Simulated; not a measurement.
# MP2/STO-3G run of SO2 (sulfur dioxide)

Aim: the vertical ionisation energy of SO2 (sulfur dioxide) at MP2/STO-3G, from 2 runs. 

The results are computed with an electronic-structure code.

57 further runs of the same task are left out: 19 that didn't finish, 38 set aside as unsound or not needed.

**The experiment to reproduce.**

NIST CCCBDB quotes, for the gas: vertical ionisation energy 12.5 eV.

The results are compared with them further down.

### 1 Starting point

The species is SO2 (3 atoms), meant as a singlet with charge 0. As SMILES, `O=S=O`. The shape is that of a PBE0-D4/def2-TZVP optimisation.

Bond lengths: O1–S2 1.431 Å, S2–O3 1.431 Å. Angles: O1–S2–O3 118.9°.

### 2 The energy at MP2/STO-3G

Contents of input.yaml:

```yaml
basis:
  gaussian:
    orbitals: STO-3G
crystal:
  periodic: [false, false, false]
  atoms:
    - {symbol: O, position_ang: [-0.974420, 0.645900, -0.459510]}
    - {symbol: S, position_ang: [0.269520, 0.357380, 0.186790]}
    - {symbol: O, position_ang: [0.704900, -1.003280, 0.272720]}
correlation:
  method: mp2
  frozen_orbitals: {O: 1, S: 5}
accuracy: high
```

Started as:

```console
$ dft run input.yaml --threads 1 --pin off --max-ram 3480MiB --events-out events.jsonl --progress --plain --runs-dir runs
```

Output:

```text
Warning: RAYON_NUM_THREADS=1 ignored (pool sized by the plan → 1); use --threads N
Functional definition: HF
  name "HF"
  exchange = exact_x
  correlation = 0
337 factors; integrals over basis functions are off by at most 2.4e-8 eV
mean field evaluation 1: about -14706.1573 eV, gradient 3.4e1 eV
mean field evaluation 2: about -14706.2379 eV, gradient 3.4e1 eV
mean field evaluation 4: about -14710.5387 eV, gradient 1.4e0 eV
mean field evaluation 8: about -14710.5487 eV, gradient 4.5e-6 eV
mean field -14710.54867275 eV, -540.6026925556 hartree, gradient 1.6e-8 eV, S^2 0.000000; 0 other end points of the search recorded, 0 dependent functions left out; unrestricted orbitals would lower it
mean field evaluation 16: about -14711.1889 eV, gradient 7.9e0 eV
unrestricted determinant -14712.56238571 eV, -540.6766951419 hartree, S^2 0.8713
7 core orbitals not correlated: weight in the atoms' cores, before any rotation towards them, 1.000 or more for the frozen orbitals, at most 0.000 for the correlated occupied ones
reference -14710.54867275 eV, -540.6026925556 hartree; 9, 9 occupied and 3, 3 virtual orbitals, 337 factors
second order -5.24356606 eV of doubles, -0.00000000 eV of singles
Total energy: -14715.79223881 eV, -540.7953900540 hartree
```

Wall time 0.18 s (1 thread of Arm Neoverse V1, shared host).

### 3 The doublet cation at the same level

Contents of job.yaml:

```yaml
crystal:
  periodic: [false, false, false]
  atoms:
    - {symbol: O, position_ang: [-0.974420, 0.645900, -0.459510]}
    - {symbol: S, position_ang: [0.269520, 0.357380, 0.186790]}
    - {symbol: O, position_ang: [0.704900, -1.003280, 0.272720]}
basis:
  gaussian:
    orbitals: STO-3G
correlation:
  method: mp2
  frozen_orbitals: {O: 1, S: 5}
accuracy: high
magnetization:
  spin_polarized: true
  initial_magnetization: 1
total_charge: 1
```

Started as:

```console
$ dft run job.yaml --threads 1 --pin off --max-ram 3480MiB --events-out events.jsonl --progress --plain --runs-dir runs
```

Output, shortened:

```text
Warning: RAYON_NUM_THREADS=1 ignored (pool sized by the plan → 1); use --threads N
Functional definition: HF
  name "HF"
[...]
337 factors; integrals over basis functions are off by at most 2.4e-8 eV
[...]
mean field -14705.09824950 eV, -540.4023931955 hartree, gradient 1.6e-8 eV, S^2 1.425099; 19 other end points of the search recorded, 0 dependent functions left out
7 core orbitals not correlated: weight in the atoms' cores, before any rotation towards them, 1.000 or more for the frozen orbitals, at most 0.000 for the correlated occupied ones
reference -14705.09824950 eV, -540.4023931955 hartree; 9, 8 occupied and 3, 4 virtual orbitals, 337 factors
second order -2.52659016 eV of doubles, -0.00000000 eV of singles
Total energy: -14707.62483966 eV, -540.4952436714 hartree
```

Wall time 1.1 s (1 thread of Arm Neoverse V1, shared host).

### 4 Summary of results

Level: MP2/STO-3G, 7 core orbitals frozen.

```
                                                   quantity          value
                                  singlet SO2: total energy  -540.79539 Eh
   singlet SO2: correlation energy (7 core orbitals frozen)     -192.7 mEh
                               doublet cation: total energy  -540.49524 Eh
doublet cation: correlation energy (7 core orbitals frozen)      -92.9 mEh
          doublet cation: ⟨S²⟩ of the reference determinant          1.425
         vertical ionisation energy (to the doublet cation)       8.167 eV
```

The vertical ionisation energy comes to 8.17 eV (188 kcal/mol). The measured vertical value is 12.50 eV (NIST CCCBDB): this level is 4.33 eV (35 %) too low. In a minimal basis such a difference can be off by several eV, whatever the method. The restricted solution (singlet SO2) is unstable to spin breaking: an unrestricted one lies lower. ⟨S²⟩ (doublet cation) is 1.43 where a pure doublet has 0.75: the reference is spin-contaminated.
